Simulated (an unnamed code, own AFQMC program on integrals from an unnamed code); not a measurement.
# Si₂H₂ (singlet): AFQMC on the coupled-cluster ladder at scale of all distances = 0.891, cc-pVDZ, part 2 of 2

unnamed code, Gaussian basis, and an in-house AFQMC program on its integrals; all values are calculated; cc-pVDZ, frozen cores. The steps go on from the part before.

## (9) CCSDT(Q) on RHF

Contents of in.yaml:

```yaml
crystal:
  periodic: [false, false, false]
  atoms:
    - {symbol: Si, position_ang: [0.000000, 0.057108, 0.895800]}
    - {symbol: Si, position_ang: [0.000000, -0.004136, -0.975502]}
    - {symbol: H, position_ang: [0.000000, -0.340217, 2.165319]}
    - {symbol: H, position_ang: [0.000000, -1.135803, 0.055510]}
basis:
  gaussian: {orbitals: cc-pVDZ}
magnetization: {spin_polarized: false}
correlation: {method: ccsdt_q, electrons: outside_noble_gas}
```

On the command line:

```console
$ dft run in.yaml --threads 1 --pin off --events-out ev --progress --plain --max-ram 1382MiB
```

Standard output, cut to the lines that bear on the results:

```text
Functional definition: HF
  name "HF"
  cite "Fock, Z. Phys. 61, 126 (1930) doi:10.1007/BF01340294"
  parent pbe
[...]
879 factors; integrals over basis functions are off by at most 2.2e-7 eV
[...]
mean field -15751.49491035 eV, -578.8567612086 hartree, gradient 2.2e-6 eV, S^2 0.000000; 0 other end points of the search recorded, 0 dependent functions left out
10 core orbitals not correlated: weight in the atoms' cores, before any rotation towards them, 1.000 or more for the frozen orbitals, at most 0.000 for the correlated occupied ones
reference -15751.49491035 eV, -578.8567612086 hartree; 5, 5 occupied and 31, 31 virtual orbitals, 879 factors
second order -4.97321471 eV of doubles, -0.00000000 eV of singles
cycle   1  -5.56998832 eV  change   -6.0e-1 eV  update   9.1e-2
[...]
cycle  15  -6.12829687 eV  change    1.2e-7 eV  update   3.7e-7
perturbative correction -0.01860337 eV, -0.0006836611 hartree
Total energy: -15757.64181058 eV, -579.0826556256 hartree
```

Wall time 6 s (1 thread of Intel Xeon Platinum 8175M at 2.50GHz (Skylake/Cascade Lake), shared host).

From the report: correlation -6.1469 eV; T1 0.018; largest double amplitude 0.11.

## (10) Phaseless AFQMC, CISD trial on RHF

It reads the integrals that the CCSD(T) run on this determinant wrote.

On the command line:

```console
$ afqmc ham --method phaseless --trial cisd --walkers 70 --populations 1 --least-time 40 --time-step 0.005 --steps-per-block 50 --equilibration-blocks 28 --max-blocks 300 --target-error 0.00038 --factor-cut 1e-05 --seed 4123 --release-times 0.24,0.51,0.99,1.62,2.4 --release-step 0.03 --release-every 4 --taylor-order 6
```

Standard output:

```text
orbitals 36  electrons 5 5  factors 280 of 454
reference energy -578.85675884 Eh
CCSD correlation -0.21483921 Eh in 10 cycles, weight of the determinant in the CISD state 0.8577
energy of the start -579.071598 Eh
 block  time / (1/Eh)  mean weight  energy / Eh
     1     0.250  1.0006  -579.068146
     2     0.500  0.9993  -579.069573
     3     0.750  1.0001  -579.073708
     4     1.000  0.9987  -579.077116
     5     1.250  0.9983  -579.077979
     6     1.500  1.0000  -579.083338
     7     1.750  1.0006  -579.079954
     8     2.000  1.0003  -579.080608
     9     2.250  1.0002  -579.077413
    10     2.500  0.9986  -579.078119
    17     4.250  0.9987  -579.077116
    25     6.250  1.0020  -579.078182
    33     8.250  0.9997  -579.081548
    41    10.250  0.9998  -579.085196
    49    12.250  1.0000  -579.081797
    57    14.250  0.9995  -579.086020
    65    16.250  1.0028  -579.088139
    73    18.250  0.9999  -579.082398
    81    20.250  1.0001  -579.080845
    89    22.250  0.9989  -579.083725
    97    24.250  0.9993  -579.081600
   105    26.250  0.9999  -579.088061
   113    28.250  1.0006  -579.080571
   121    30.250  0.9997  -579.076451
   129    32.250  0.9991  -579.084724
   137    34.250  1.0001  -579.086471
   145    36.250  1.0023  -579.078771
   153    38.250  1.0015  -579.079621
   161    40.250  1.0002  -579.083670
   169    42.250  1.0006  -579.076978
   177    44.250  0.9998  -579.081797
   185    46.250  0.9990  -579.083577
   193    48.250  0.9984  -579.082152
   201    50.250  0.9994  -579.081820
   209    52.250  1.0006  -579.079748
   217    54.250  0.9995  -579.079477
   225    56.250  1.0006  -579.080122
   233    58.250  1.0005  -579.081415
   241    60.250  0.9997  -579.086402
   249    62.250  0.9998  -579.080934
   257    64.250  1.0016  -579.085964
   265    66.250  1.0009  -579.084050
   273    68.250  1.0006  -579.077853
   281    70.250  1.0017  -579.083122
   289    72.250  0.9999  -579.081045
   297    74.250  0.9976  -579.087010
   305    76.250  1.0000  -579.080322
   313    78.250  1.0007  -579.073480
   321    80.250  1.0008  -579.077698
blocks merged  error / Eh  count
     1  0.000234  300
     2  0.000296  150
     4  0.000367  75
     8  0.000469  37
    16  0.000438  18
    32  0.000375  9
released: time / (1/Eh)  energy / Eh  error  mean overlap
  0.24  -579.082441  0.000483  1.0130
  0.51  -579.082430  0.000431  1.0090
  0.99  -579.082359  0.000519  1.0115
  1.62  -579.082290  0.000522  1.0032
  2.40  -579.083755  0.000545  0.9762
energy -579.082582 +/- 0.000469 Eh
```

Energy -15757.6398 ± 0.0128 eV. Caveats: constraint bias not in the error.

## (11) Phaseless AFQMC, single-determinant trial on RHF

It reads the integrals that the CCSD(T) run on this determinant wrote.

On the command line:

```console
$ afqmc ham --method phaseless --trial hf --walkers 140 --populations 1 --least-time 40 --time-step 0.005 --steps-per-block 20 --equilibration-blocks 112 --max-blocks 600 --target-error 0.00114 --factor-cut 1e-05 --seed 8000 --taylor-order 6
```

Standard output:

```text
orbitals 36  electrons 5 5  factors 280 of 454
reference energy -578.85675884 Eh
CCSD correlation -0.21483921 Eh in 10 cycles, weight of the determinant in the CISD state 0.8577
energy of the start -578.856759 Eh
 block  time / (1/Eh)  mean weight  energy / Eh
     1     0.100  1.0009  -578.890746
     2     0.200  1.0021  -578.916626
     3     0.300  1.0010  -578.942526
     4     0.400  1.0011  -578.959914
     5     0.500  1.0013  -578.979008
     6     0.600  1.0012  -578.987928
     7     0.700  1.0007  -578.991687
     8     0.800  1.0006  -578.996317
     9     0.900  1.0004  -579.009949
    10     1.000  1.0006  -579.019286
    18     1.800  1.0006  -579.063836
    35     3.500  0.9996  -579.095746
    52     5.200  0.9999  -579.074660
    69     6.900  1.0006  -579.100214
    86     8.600  0.9999  -579.102295
   103    10.300  0.9993  -579.083151
   120    12.000  1.0009  -579.094694
   137    13.700  0.9989  -579.087870
   154    15.400  1.0013  -579.106244
   171    17.100  1.0011  -579.109447
   188    18.800  1.0014  -579.067004
   205    20.500  0.9994  -579.071500
   222    22.200  1.0001  -579.092443
   239    23.900  1.0010  -579.081088
   256    25.600  1.0000  -579.093485
   273    27.300  0.9998  -579.053549
   290    29.000  1.0006  -579.071470
   307    30.700  1.0013  -579.071008
   324    32.400  1.0006  -579.077883
   341    34.100  1.0008  -579.068851
   358    35.800  0.9991  -579.067304
   375    37.500  1.0013  -579.084761
   392    39.200  0.9989  -579.089375
   409    40.900  0.9991  -579.082793
   426    42.600  1.0008  -579.077341
   443    44.300  0.9996  -579.090482
   460    46.000  1.0001  -579.075559
   477    47.700  1.0005  -579.098286
   494    49.400  0.9996  -579.103008
   511    51.100  0.9996  -579.100638
   528    52.800  0.9989  -579.086086
   545    54.500  1.0008  -579.090533
   562    56.200  1.0000  -579.178517
   579    57.900  1.0020  -579.112947
   596    59.600  0.9997  -579.087282
   613    61.300  1.0010  -579.103813
   630    63.000  0.9997  -579.064095
   647    64.700  1.0019  -579.090144
   664    66.400  1.0005  -579.089944
   681    68.100  0.9994  -579.078110
   698    69.800  1.0006  -579.077528
blocks merged  error / Eh  count
     1  0.000768  600
     2  0.001059  300
     4  0.001440  150
     8  0.001781  75
    16  0.002375  37
    32  0.002932  18
    64  0.003243  9
energy -579.087305 +/- 0.002932 Eh
```

Hardware: 1 thread of Intel Xeon Platinum 8175M at 2.50GHz (Skylake/Cascade Lake), shared host.

Energy -15757.7683 ± 0.0798 eV. Caveats: constraint bias not in the error; error above the target.

## (12) Free-projection AFQMC, CISD trial on RHF

It reads the integrals that the CCSD(T) run on this determinant wrote.

On the command line:

```console
$ afqmc ham --method free --trial cisd --walkers 70 --time-step 0.03 --max-blocks 80 --target-error 0.00038 --factor-cut 1e-05 --seed 2237 --times 0,0.21,0.42,0.81,1.2,1.8,2.4,3 --taylor-order 8
```

Standard output:

```text
orbitals 36  electrons 5 5  factors 280 of 454
reference energy -578.85675884 Eh
CCSD correlation -0.21483921 Eh in 10 cycles, weight of the determinant in the CISD state 0.8577
repeat  energy at the last time / Eh  error
    10  -579.081998  0.001115
    20  -579.082742  0.000886
    30  -579.082754  0.000686
    40  -579.082802  0.000710
    50  -579.082621  0.000577
    60  -579.082538  0.000566
    70  -579.082297  0.000566
    80  -579.082192  0.000512
time / (1/Eh)  energy / Eh  error  mean overlap
  0.00  -579.071693  0.000217  1.1666
  0.21  -579.075547  0.000244  1.1633
  0.42  -579.077669  0.000260  1.1647
  0.81  -579.080308  0.000325  1.1545
  1.20  -579.080861  0.000331  1.1659
  1.80  -579.081644  0.000402  1.1761
  2.40  -579.081378  0.000392  1.2083
  3.00  -579.082192  0.000512  1.2207
energy -579.082192 +/- 0.000512 Eh
```

Energy -15757.6292 ± 0.0139 eV. Caveats: remainder of the start not in the error.

## (13) UHF

Edit in.yaml of step 9 so:

```diff
@@ -9,3 +9,4 @@
   gaussian: {orbitals: cc-pVDZ}
-magnetization: {spin_polarized: false}
-correlation: {method: ccsdt_q, electrons: outside_noble_gas}
+magnetization: {spin_polarized: true, initial_magnetization: 0}
+hamiltonian: {xc: hf}
+output: {orbitals: {seedname: orbitals}}
```

On the command line:

```console
$ dft run in.yaml --threads 1 --pin off --events-out ev --progress --plain --max-ram 1382MiB
```

Standard output:

```text
Functional definition: HF
  name "HF"
  cite "Fock, Z. Phys. 61, 126 (1930) doi:10.1007/BF01340294"
  parent pbe
  exchange = exact_x
  correlation = 0
454 factors; integrals over basis functions are off by at most 1.3e-3 eV
mean field evaluation 1: about -15750.8311 eV, gradient 7.3e0 eV
mean field evaluation 2: about -15750.8386 eV, gradient 7.3e0 eV
mean field evaluation 4: about -15751.4852 eV, gradient 7.9e-1 eV
mean field evaluation 8: about -15751.4948 eV, gradient 1.1e-3 eV
mean field evaluation 16: about -15751.4513 eV, gradient 4.4e-1 eV
mean field evaluation 32: about -15750.7668 eV, gradient 2.9e0 eV
mean field -15751.49484581 eV, -578.8567588368 hartree, gradient 1.7e-5 eV, S^2 0.000000; 0 other end points of the search recorded, 0 dependent functions left out
reference -15751.49484581 eV, -578.8567588368 hartree; 15, 15 occupied and 31, 31 virtual orbitals, 454 factors
Total energy: -15751.49484581 eV, -578.8567588368 hartree
```

Wall time 1.5 s (1 thread of Intel Xeon Platinum 8175M at 2.50GHz (Skylake/Cascade Lake), shared host).

From the report: ⟨S²⟩ of the determinant 0.000 (pure singlet: 0.00).

## (14) All levels side by side

On the RHF determinant, counted from CCSDT(Q) (a yardstick, not exact):

| level | energy (eV) | from CCSDT(Q) (kJ/mol) | statistical error (kJ/mol) |
| --- | --- | --- | --- |
| HF | -15751.4948 | +593.1 |  |
| MP2 | -15756.4680 | +113.3 |  |
| CCSD | -15757.3409 | +29.0 |  |
| CCSD(T) | -15757.5930 | +4.7 |  |
| CCSDT(Q) | -15757.6418 | 0.0 |  |
| Phaseless AFQMC, CISD trial, step 0.005, 70 walkers | -15757.6398 | +0.2 | 1.2 |
| Phaseless AFQMC, single-determinant trial, step 0.005, 140 walkers | -15757.7683 | -12.2 | 7.7 |
| Free-projection AFQMC, CISD trial, step 0.03, 70 walkers | -15757.6292 | +1.2 | 1.3 |

The functionals' totals stand on their own zeros and serve differences with other points: PBE -15775.100 eV; r2SCAN -15781.710 eV; PBE0 -15776.598 eV; B3LYP -15784.287 eV; wB97M-V -15782.088 eV; B2PLYP -15776.244 eV.

## (15) Results

What follows sums up all 2 parts.

| quantity | value |
| --- | --- |
| CCSD(T) on RHF from CCSDT(Q) | +4.7 kJ/mol |
| Phaseless AFQMC, CISD trial on RHF from CCSDT(Q) | +0.2 ± 1.2 kJ/mol |
| Phaseless AFQMC, single-determinant trial on RHF from CCSDT(Q) | -12.2 ± 7.7 kJ/mol |
| Free-projection AFQMC, CISD trial on RHF from CCSDT(Q) | +1.2 ± 1.3 kJ/mol |

In words: On RHF the phaseless walk with the CISD trial lies +0.2 kJ/mol from CCSDT(Q), within three error bars. Free projection has no constraint; at the last time it gives +1.2 ± 1.3 kJ/mol. Error bars are statistical and leave out the constraint, the time step and what remains of the start.
